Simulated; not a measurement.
According to DFT-PBE with PAW potentials, Mg in the hcp (Mg type) structure (P6_3/mmc) relaxes to a = 3.210 Å, c = 5.140 Å. Mg has 12 nearest neighbours from 3.17 Å (anticuboctahedral).

Electronic character: metallic (no gap).

The bulk modulus is 35.9 GPa.

Measured, for comparison: V (Å³/atom) 22.65 [static lattice; 0 K; as given in K. Lejaeghere, V. Van Speybroeck, G. Van Oost et al., Critical reviews in solid state and materials sciences (2013), arXiv:1204.2733] against 22.93; B₀ (GPa) 38.6 [static lattice; 0 K; as given in K. Lejaeghere, V. Van Speybroeck, G. Van Oost et al., Critical reviews in solid state and materials sciences (2013), arXiv:1204.2733] against 35.9. The calculation is for a static lattice.

The cell was relaxed with PBE under the symmetry of its start. Axis ratios of metals converge slowly with the k-mesh, so a and c are less sure than the volume.

Potentials: the earlier of the program's two PAW sets.
